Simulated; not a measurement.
# Reststrahlen bands for infrared nanophotonics

Screening note. Between its transverse and longitudinal optical frequencies a polar crystal has a negative permittivity, reflects like a metal and carries surface phonon polaritons.

The yardstick is 3C-SiC. Cubic crystals with one infrared-active mode.

**Data**

Methods, by column: ω_TO: PBE, linear response at the zone centre; ε∞, ε₀: PBE, linear response, mean over directions (which differ by under 30 %).

The figures follow from the printed values by these rules: Lyddane–Sachs–Teller: ω_LO = ω_TO √(ε₀/ε∞); surface mode against vacuum, where ε = −1: ω_TO √((ε₀ + 1)/(ε∞ + 1)); wavelength = 10⁴/wavenumber; width = (ω_LO − ω_TO)/ω_TO.

| crystal | ω_TO (cm⁻¹) | ε∞ | ε₀ (static) | measured ω_TO (cm⁻¹) | ω_LO by LST (cm⁻¹) | surface mode (cm⁻¹) | surface-mode wavelength (μm) | band width (%) |
|---|---|---|---|---|---|---|---|---|
| BaF2 (fluorite) | 164 | 2.34 | 9.12 | – | 323.8 | 285.5 | 35.0 | 97 |
| PbF2 (fluorite) | 94 | 3.29 | 35.4 | – | 308.3 | 273.8 | 36.5 | 228 |
| CaF2 (fluorite) | 228 | 2.26 | 8.73 | – | 448.1 | 393.9 | 25.4 | 97 |
| SrCl2 (fluorite) | 126 | 2.88 | 8.55 | – | 217.1 | 197.7 | 50.6 | 72 |
| 3C-SiC, reference | 775 | 7.01 | 10.4 | 796 | 944.0 | 924.6 | 10.8 | 22 |
| SrO (rock salt) | 189 | 3.79 | 21.0 | 224 | 444.9 | 405.0 | 24.7 | 135 |
| LiF (rock salt) | 266 | 2.05 | 11.1 | 307 | 619.0 | 530 | 18.9 | 133 |
| NaF (rock salt) | 224 | 1.86 | 5.64 | 251 | 390 | 341.3 | 29.3 | 74 |

Runs started from generated or typed cells of the structure named: PbF2; CaF2; 3C-SiC. Spin–orbit coupling is left out unless named.

**Worked example**

Arithmetic for CaF2:

1. ω_LO = 228 × √(8.73/2.26) = 448.1 cm⁻¹
2. surface mode: 228 × √((8.73 + 1)/(2.26 + 1)) = 393.9 cm⁻¹
3. surface-mode wavelength: 10⁴/393.9 = 25.4 μm
4. band width: 100 × (448.1 − 228)/228 = 97 %

**Result**

By band width (highest first): PbF2 (228 ± 11), SrO (135 ± 7.6) ≈ LiF (133 ± 7.5), BaF2 (97 ± 6.3) ≈ CaF2 (97 ± 6.3), NaF (74 ± 5.6) ≈ SrCl2 (72 ± 5.5), 3C-SiC (22 ± 3.9). The ± follows from allowances picked for this note (ω_TO 3 %, ε∞ 4 %, ε₀ 5 %, 0.5 % on the figure itself), carried to first order and added in quadrature; ≈ joins neighbours closer than their two ± added in quadrature. 7 of the 7 others clearly beat the reference on this figure.

The usual expectation is that band width falls with ε∞ (a large electronic permittivity screens the longitudinal field). These rows show no such trend (rank correlation −0.01 over 8 rows); without SrO it is −0.23.

ω_TO, computed minus measured: 3C-SiC −3 %, SrO −16 %, LiF −13 %, NaF −11 %. The miss passes 2.5 times the allowance (10 % at least for gaps, and where none is set) for SrO, LiF, NaF; the cause may lie in the method, in the phase or state computed, or in the measured entry.

**Caveats**

Damping, which sets the quality of the modes, is not computed. Where several phases of a formula are at hand, those over 0.1 eV/atom above the lowest were not drawn (by r²SCAN where it compared them, else by the largest value; a layered or molecular lowest phase counts only with a dispersion term); other phases could lie lower still. Each row is the phase named, which need not be the stable one under ambient conditions. Rows were sampled with a lean to familiar crystals, related or not, whatever their agreement with measurement; tables with many equal figures were not kept. Limits of the draw: cubic crystals with one polar mode, ε₀ over 1.03 ε∞; for ε, a gap over 0.5 eV at its level, values under 300, no layered crystals; no unfamiliar magnets, and cubic perovskites only if shown or known to be stable. As a rule kept out of such tables: 4f compounds, open-shell compounds run without a Hubbard term, cells found unstable in the tests at hand, cells close to a higher symmetry, and runs set to a pressure or over 12 % in volume from the crystal's fullest run. A dash marks a value that is not given here.

A measured value of the kinds listed is shown where the reference table holds a checked lead value of that kind for the structure, not marked there as doubtful, approximate or recalled, whatever its agreement with ours; values from the Materials Project, the COD, web pages and sources after 2024 are not used, and direct gaps only where our runs find the gap direct. Sources of the measured entries: 3C-SiC ω_TO (temperature not stated), as given in Wang et al. 1996, arXiv:mtrl-th/9510002. SrO ω_TO (temperature not stated), as given in Roshan et al. 2021, arXiv:2110.13857. LiF ω_TO (printed as 1e13 Hz, an angular frequency; temperature not stated), as given in Stupka 2014, arXiv:1601.08107. NaF ω_TO (temperature not stated), as given in arXiv:2311.05107. Differences from them hold thermal and zero-point effects unless the basis says static lattice.
